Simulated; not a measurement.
# H₂O₂ (triplet): inputs that go wrong at distance O1–H3 along a hydrogen transfer = 1.280 Å

2 inputs are run for H₂O₂ (triplet) as typed; the log has to tell whether the result can be used and what must change.

Method: the settings change from run to run; program: unnamed code, Gaussian basis.

### Step 1. The geometry

The geometry derives from fragments relaxed apart (PBE0/def2-TZVP) and kept rigid, so it is no stationary point. A hydrogen atom is moved between rigid fragments.

4 atoms, charge 0, spin multiplicity 3.

Atoms are counted from 1 here; the program's logs count them from 0.

Bond lengths: O1–H2 0.960 Å, H3–O4 1.230 Å.

### Step 2. Input 1

File in.yaml:

```yaml
crystal:
  periodic: [false, false, false]
  atoms:
    - {symbol: O, position_ang: [-1.211164, -0.027457, 0.000000]}
    - {symbol: H, position_ang: [-1.460474, 0.899119, 0.000000]}
    - {symbol: H, position_ang: [0.068836, -0.027457, 0.000000]}
    - {symbol: O, position_ang: [1.298836, -0.027457, 0.000000]}
basis:
  gaussian: {orbitals: cc-pVDZ}
magnetization: {spin_polarized: false, initial_magnetization: 2}
correlation: {method: fic_mrcisd_q, electrons: outside_noble_gas, active_space: {window: {electrons: 4, orbitals: 4}, places: [1, 2]}}
```

The run is started by

```
dft run in.yaml --threads 1 --pin off --events-out ev --progress --plain --max-ram 2393MiB
```

Standard output:

```text
Error: invalid value for `correlation.active_space`: name one of window, places and ras
```

Run time: 0.03 s. Hardware: 1 thread of Arm Neoverse V2, shared host.

Diagnosis: The run was refused. The active space is defined twice. Fix: keep one definition.

### Step 3. Input 2

File in.yaml:

```yaml
crystal:
  periodic: [false, false, false]
  atoms:
    - {symbol: O, position_ang: [-1.211164, -0.027457, 0.000000]}
    - {symbol: H, position_ang: [-1.460474, 0.899119, 0.000000]}
    - {symbol: H, position_ang: [0.068836, -0.027457, 0.000000]}
    - {symbol: O, position_ang: [1.298836, -0.027457, 0.000000]}
basis:
  gaussian: {orbitals: cc-pVDZ, point_charges: [{charge: 0.50, position_ang: [5.289, -0.953, -0.889]}]}
magnetization: {spin_polarized: false, initial_magnetization: 6}
correlation: {method: mp2, electrons: outside_noble_gas}
output: {forces: true}
```

Launched as before.

Standard output (excerpt; [...] marks lines left out):

```text
Functional definition: HF
  name "HF"
  cite "Fock, Z. Phys. 61, 126 (1930) doi:10.1007/BF01340294"
  parent pbe
[...]
344 factors; integrals over basis functions are off by at most 1.6e-3 eV
[...]
a density is far from that of the atoms, so the factors are made again for it
364 factors; integrals over basis functions are off by at most 1.4e-3 eV
[...]
mean field -4085.59885320 eV, -150.1429885367 hartree, gradient 1.4e-6 eV, S^2 12.000000; 2 other end points of the search recorded, 0 dependent functions left out
[...]
2 core orbitals not correlated: weight in the atoms' cores, before any rotation towards them, 1.000 or more for the frozen orbitals, at most 0.000 for the correlated occupied ones
reference -4085.59885320 eV, -150.1429885367 hartree; 10, 4 occupied and 26, 32 virtual orbitals, 364 factors
second order -6.58808380 eV of doubles, -0.27557405 eV of singles
[...]
Total energy: -4092.46251106 eV, -150.3952233106 hartree
Atom 0 at    -1.211164    -0.027457     0.000000 Å, force    -7.833922   -11.082088     0.017944 eV/Å
Atom 1 at    -1.460474     0.899119     0.000000 Å, force    -3.452072    11.626730    -0.006964 eV/Å
Atom 2 at     0.068836    -0.027457     0.000000 Å, force     3.395155    -0.842898    -0.019919 eV/Å
Atom 3 at     1.298836    -0.027457     0.000000 Å, force     7.848506     0.300473     0.018039 eV/Å
Dipole moment:     0.511127    -0.551432     0.003297 e Å
```

Wall time 0.57 s (1 thread of Arm Neoverse V2, shared host).

**Diagnosis.** The run converged, which proves nothing about the input. Far too many unpaired electrons are asked for. Its energy belongs to the state of multiplicity 7, not to the triplet that was meant. To mend it, set initial_magnetization to that of the wanted state.

### Step 4. How the runs ended

```
input                  level      ended                                          cause    time
    1  MRCISD+Q(4,4)/cc-pVDZ    refused              the active space is defined twice  0.03 s
    2    MP2 on ROHF/cc-pVDZ  converged  far too many unpaired electrons are asked for  0.57 s
```

1 refused, 1 converged. The input that converges on a wrong geometry or spin is the dangerous one: no error points at it, so geometry and ⟨S²⟩ have to be checked.
